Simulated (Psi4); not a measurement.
# wB97X-V/def2-SVPD run of C3HN (SMILES C#CC#N), part 1 of 2

What is the vertical electron affinity of C3HN at wB97X-V/def2-SVPD? 

Program for the calculation: Psi4 1.11.

4 further runs of the same task are left out: 4 set aside as unsound or not needed.

**Measured values to compare with.**

NIST CCCBDB quotes, for the gas: dipole moment 3.72 D.

How close the calculation comes is told below.

## (1) The structure to begin with

C3HN has 5 atoms, charge 0, and is taken as a singlet. SMILES: `C#CC#N`. Geometry: relaxed at PBE0-D4/def2-TZVP.

Bond lengths: C1–C2 1.201 Å, C2–C3 1.369 Å, C3–N4 1.154 Å, C1–H5 1.066 Å. Angles: C1–C2–C3 180.0°, C2–C3–N4 180.0°, C2–C1–H5 179.9°.

## (2) A single-point energy at wB97X-V/def2-SVPD

input.json

```json
{
 "schema_name": "qcschema_input",
 "schema_version": 1,
 "molecule": {
  "schema_name": "qcschema_molecule",
  "schema_version": 2,
  "symbols": ["C", "C", "C", "N", "H"],
  "geometry": [-0.26040426, 2.36782683, 0.28119125, -0.00056692, 0.13020213, 0.00396842, 0.29763186, -2.41998328, -0.31180481, 0.55009927, -4.57011366, -0.5775003, -0.49246263, 4.35298413, 0.52591078],
  "molecular_charge": 0,
  "molecular_multiplicity": 1,
  "fix_symmetry": "c1",
  "fix_com": true,
  "fix_orientation": true
 },
 "driver": "energy",
 "model": {
  "method": "wb97x-v",
  "basis": "def2-SVPD"
 },
 "keywords": {
  "puream": true,
  "e_convergence": 1e-09,
  "d_convergence": 1e-08,
  "scf_type": "pk",
  "dft_radial_points": 99,
  "dft_spherical_points": 590
 }
}
```

Command:

```bash
$ psi4 --qcschema input.json -n 1 --memory 1600MB
```

stdout:

```text
Psi4 1.11 release

   => Loading Basis Set <=

    Name: DEF2-SVPD
    Role: ORBITAL
    Keyword: BASIS

         ---------------------------------------------------------
                                   SCF
                              RKS Reference
                        1 Threads,   1525 MiB Core
         ---------------------------------------------------------

  ==> Geometry <==

    Molecular point group: c1
    Full point group: C1

    Geometry (in Bohr), charge = 0, multiplicity = 1:

       Center              X                  Y                   Z               Mass
    ------------   -----------------  -----------------  -----------------  -----------------
         C           -0.260404260000     2.367826830000     0.281191250000    12.000000000000
         C           -0.000566920000     0.130202130000     0.003968420000    12.000000000000
         C            0.297631860000    -2.419983280000    -0.311804810000    12.000000000000
         N            0.550099270000    -4.570113660000    -0.577500300000    14.003074004430
         H           -0.492462630000     4.352984130000     0.525910780000     1.007825032230

  Running in c1 symmetry.

  Rotational constants: A =   3692.57244  B =      0.13010  C =      0.13009 [cm^-1]
  Rotational constants: A = 110700536.80096  B =   3900.20801  C =   3900.07088 [MHz]
  Nuclear repulsion =   77.250015157316142

  Charge       = 0
  Multiplicity = 1
  Electrons    = 26
  Nalpha       = 13
  Nbeta        = 13

  ==> Algorithm <==

  SCF Algorithm Type is PK.
  DIIS enabled.
  MOM disabled.
  Fractional occupation disabled.
  Guess Type is SAD.
  Energy threshold   = 1.00e-09
  Density threshold  = 1.00e-08
  Integral threshold = 1.00e-12

  ==> Primary Basis <==

  Basis Set: DEF2-SVPD
    Blend: DEF2-SVPD
    Number of shells: 36
    Number of basis functions: 88
    Number of Cartesian functions: 96
    Spherical Harmonics?: true
    Max angular momentum: 2

  ==> DFT Potential <==

   => LibXC <=

    Version 7.1.2

   => Composite Functional: WB97X-V <=

    wB97X-V Hyb-GGA Exchange-Correlation Functional

    Deriv               =              1
    GGA                 =           TRUE
    Meta                =          FALSE

    Exchange Hybrid     =           TRUE
    MP2 Hybrid          =          FALSE

   => Exchange-Correlation Functionals <=

    1.0000   wB97X-V range-separated functional

   => Exact (HF) Exchange <=

    0.8330            HF,LR [omega = 0.3000]
    0.1670               HF

   => LibXC Density Thresholds  <==

    XC_HYB_GGA_XC_WB97X_V:  1.00E-14

   => VV10 Non-Local Parameters <=

    VV10 B              =     6.0000E+00
    VV10 C              =     1.0000E-02

   => Molecular Quadrature <=

    Radial Scheme          =       TREUTLER
    Pruning Scheme         =           NONE
    Nuclear Scheme         =       TREUTLER

    Blocking Scheme        =         OCTREE
    BS radius alpha        =              1
    Pruning alpha          =              1
    Radial Points          =             99
    Spherical Points       =            590
    Total Points           =         281040
    Total Blocks           =           2051
    Max Points             =            256
    Max Functions          =             87
    Weights Tolerance      =       1.00E-15

  ==> Integral Setup <==

  Using in-core PK algorithm.
   Calculation information:
      Number of atoms:                   5
      Number of AO shells:              36
      Number of primitives:             62
      Number of atomic orbitals:        96
      Number of basis functions:        88

      Integral cutoff                 1.00e-12
      Number of threads:                 1

  Performing in-core PK
  Using 23008458 doubles for integral storage.
  We computed 212976 shell quartets total.
  Whereas there are 222111 unique shell quartets.

  Computing range-separated integrals for PK
  We computed 212976 wK shell quartets total.
  Whereas there are 222111 wK unique shell quartets.

  ==> DiskJK: Disk-Based J/K Matrices <==

    J tasked:                  Yes
    K tasked:                  Yes
    wK tasked:                 Yes
    Omega:               3.000E-01
    Memory [MiB]:              503
    Schwarz Cutoff:          1E-12

  Cached 100.0% of DFT collocation blocks in 0.626 [GiB].

  Minimum eigenvalue in the overlap matrix is 2.5289246726E-05.
  Reciprocal condition number of the overlap matrix is 3.6072437444E-06.
    Using symmetric orthogonalization.

  ==> Pre-Iterations <==

  SCF Guess: Superposition of Atomic Densities via on-the-fly atomic UHF (no occupation information).

   -------------------------
    Irrep   Nso     Nmo
   -------------------------
     A         88      88
   -------------------------
    Total      88      88
   -------------------------

  ==> Iterations <==

                        Total Energy        Delta E     RMS |[F,P]|

   @RKS iter SAD:  -168.35637631134676   -1.68356e+02   0.00000e+00
   @RKS iter   1:  -169.30569180988672   -9.49315e-01   4.80599e-03 DIIS/ADIIS
   @RKS iter   2:  -169.30812829541031   -2.43649e-03   5.04814e-03 DIIS/ADIIS
   @RKS iter   3:  -169.38765274985087   -7.95245e-02   1.12048e-03 DIIS/ADIIS
   @RKS iter   4:  -169.39216084871026   -4.50810e-03   1.84016e-04 DIIS/ADIIS
   @RKS iter   5:  -169.39227226475143   -1.11416e-04   9.14828e-05 DIIS
   @RKS iter   6:  -169.39230426040061   -3.19956e-05   2.02448e-05 DIIS
   @RKS iter   7:  -169.39230641331125   -2.15291e-06   4.92669e-06 DIIS
   @RKS iter   8:  -169.39230656210827   -1.48797e-07   6.89280e-07 DIIS
   @RKS iter   9:  -169.39230656634689   -4.23861e-09   9.10048e-08 DIIS
   @RKS iter  10:  -169.39230656641013   -6.32383e-11   1.55875e-08 DIIS
   @RKS iter  11:  -169.39230656641192   -1.79057e-12   1.87306e-09 DIIS
  Energy and wave function converged.

  ==> Post-Iterations <==

   Electrons on quadrature grid:
      Ntotal   =   26.0000000160 ; deviation = 1.601e-08

    Orbital Energies [Eh]
    ---------------------

    Doubly Occupied:

       1A    -14.453992     2A    -10.358981     3A    -10.350677
       4A    -10.347897     5A     -1.059561     6A     -0.941341
       7A     -0.803637     8A     -0.676065     9A     -0.524922
      10A     -0.524922    11A     -0.503330    12A     -0.417525
      13A     -0.417525

    Virtual:

      14A      0.023002    15A      0.023002    16A      0.077306
      17A      0.106692    18A      0.160291    19A      0.204809
      20A      0.204809    21A      0.238763    22A      0.272672
      23A      0.272672    24A      0.289136    25A      0.289136
      26A      0.315034    27A      0.316828    28A      0.316833
      29A      0.327965    30A      0.366913    31A      0.369851
      32A      0.369852    33A      0.397786    34A      0.397788
      35A      0.399726    36A      0.430455    37A      0.514148
      38A      0.514152    39A      0.523157    40A      0.523157
      41A      0.556542    42A      0.640303    43A      0.698971
      44A      0.698971    45A      0.718277    46A      0.718281
      47A      0.725245    48A      0.778277    49A      0.778278
      50A      0.875311    51A      1.028265    52A      1.028266
      53A      1.039445    54A      1.124600    55A      1.127124
      56A      1.127128    57A      1.167836    58A      1.231254
      59A      1.241647    60A      1.302975    61A      1.357493
      62A      1.357494    63A      1.534223    64A      1.555399
      65A      1.555405    66A      1.670538    67A      1.707638
      68A      1.707638    69A      1.751189    70A      1.751202
      71A      1.765694    72A      1.855927    73A      1.855928
      74A      2.104591    75A      2.104591    76A      2.119324
      77A      2.119325    78A      2.333576    79A      2.542893
      80A      2.542895    81A      2.752974    82A      2.752978
      83A      2.801798    84A      3.307751    85A      3.330841
      86A      3.330848    87A      3.728580    88A      4.226319

    Final Occupation by Irrep:
              A
    DOCC [    13 ]
    NA   [    13 ]
    NB   [    13 ]

  @RKS Final Energy:  -169.39230656641192

   => Energetics <=

    Nuclear Repulsion Energy =             77.2500151573161418
    One-Electron Energy =                -379.6307990541641857
    Two-Electron Energy =                 149.1736283150713973
    DFT Exchange-Correlation Energy =     -16.2910678885499358
    Empirical Dispersion Energy =           0.0000000000000000
    VV10 Nonlocal Energy =                  0.1059169039146604
    Total Energy =                       -169.3923065664119179

Computation Completed

Properties will be evaluated at   0.000000,   0.000000,   0.000000 [a0]

Properties computed using the SCF density matrix

 Multipole Moments:

 ------------------------------------------------------------------------------------
     Multipole            Electronic (a.u.)      Nuclear  (a.u.)        Total (a.u.)
 ------------------------------------------------------------------------------------

 L = 1.  Multiply by 2.5417464519 to convert [e a0] to [Debye]
 Dipole X            :         -3.7554976            3.5781963           -0.1773013
 Dipole Y            :         28.6844555          -27.1695374            1.5149180
 Dipole Z            :          3.8636720           -3.6764622            0.1872098
 Magnitude           :                                                    1.5367042

 ------------------------------------------------------------------------------------

	total time  =         61 seconds =       1.02 minutes

    Psi4 run time: 0:01:01.17
```

The result, in JSON:

```text
{
 "driver": "energy",
 "model": {
  "method": "wb97x-v",
  "basis": "def2-SVPD"
 },
 "success": true,
 "return_result": -169.39230656641192,
 "properties": {
  "calcinfo_nbasis": 88,
  "calcinfo_nmo": 88,
  "calcinfo_nalpha": 13,
  "calcinfo_nbeta": 13,
  "calcinfo_natom": 5,
  "nuclear_repulsion_energy": 77.25001515731614,
  "return_energy": -169.39230656641192,
  "scf_one_electron_energy": -379.6307990541642,
  "scf_two_electron_energy": 149.1736283150714,
  "scf_vv10_energy": 0.10591690391466044,
  "scf_xc_energy": -16.291067888549936,
  "scf_dipole_moment": [-0.17730126333335283, 1.51491804393968, 0.18720983765431054],
  "scf_total_energy": -169.39230656641192,
  "scf_iterations": 11
 }
}
```

Run time: 63 s. Hardware: 1 thread of AMD EPYC 7R43 (Zen 3), shared host; peak memory 1 GiB.

(Continued in part 2 of 2.)
